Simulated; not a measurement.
# Pt: computed property card

Pt:
```xyz
1
Lattice="0.0000 1.9649 1.9649 1.9649 0.0000 1.9649 1.9649 1.9649 0.0000" Properties=species:S:1:pos:R:3 pbc="T T T"
Pt     0.0000     0.0000     0.0000
```

Space group Fm-3m (No. 225), fcc (Cu type); conventional cell a = 3.9297 Å, b = 3.9297 Å, c = 3.9297 Å, α = 90.00°, β = 90.00°, γ = 90.00°.

Method: r²SCAN+D4 in a plane-wave PAW code. Structure relaxed to zero pressure with the same functional. Other levels are named where they apply.

**Cell and energy**

Volume per atom: 15.17 Å³
Density: 21.35 g/cm³

**Electronic structure**

- Electronic character = metallic (no gap)
- Density of states at the Fermi level = 1.9 states/eV per atom (mean over ±0.08 eV)

**Mechanics**

- Bulk modulus (Birch–Murnaghan fit) = 279 GPa
- Pressure derivative B′ = 5.4
- Elastic constants (relaxed ions, GPa) = C11 = 345, C12 = 248, C44 = 76.1
- Mechanical stability = stable (all eigenvalues of C positive)
- Hill bulk and shear moduli = 280 and 63.5 GPa
- Young's modulus = 177 GPa
- Poisson's ratio = 0.39
- Debye temperature from the elastic constants = 235 K

Measured values beside these (the calculation is for a static lattice, so differences also hold thermal and zero-point effects unless the basis says static lattice):

| quantity | measured | r²SCAN+D4 | basis and source |
|---|---|---|---|
| a (Å) | 3.913 | 3.930 | static lattice; 0 K; static lattice: zero-point anharmonic expansion removed; as given in Daniel Mejia-Rodriguez, S. B. Trickey, Physical review. B. (2018), arXiv:1807.09216 |
| B₀ (GPa) | 289 | 279 | static lattice; 0 K; corrected for temperature and zero-point phonon effects; as given in H. Levämäki, M. P. J. Punkkinen, K. Kokko et al., Physical Review B (2014), arXiv:1402.3671 |
| C11 (GPa) | 358 | 345 | 0 K or low temperature; 0 K; low-temperature values given for 0 K; zero-point effects included; as given in Changle Li, Song Lu, Levente Vitos, Scripta Materialia (2021), arXiv:2102.01972 |
| C12 (GPa) | 254 | 248 | 0 K or low temperature; 0 K; low-temperature values given for 0 K; zero-point effects included; as given in Changle Li, Song Lu, Levente Vitos, Scripta Materialia (2021), arXiv:2102.01972 |
| C44 (GPa) | 77.4 | 76.1 | 0 K or low temperature; 0 K; low-temperature values given for 0 K; zero-point effects included; as given in Changle Li, Song Lu, Levente Vitos, Scripta Materialia (2021), arXiv:2102.01972 |

The cell was relaxed with r²SCAN+D4 under the symmetry of its start. The run is not spin-polarised. The pairwise dispersion correction was not fitted to metals. As this level gives no gap, shear constants depend on the k-mesh and smearing (Fermi–Dirac, 0.1 eV here). On the denser mesh and wider smearing of the elastic run this cell carries a stress of 0.3 GPa. Scalar-relativistic: spin–orbit coupling is off unless named, which matters more the heavier the elements.

Potentials: the later of the program's two PAW sets.
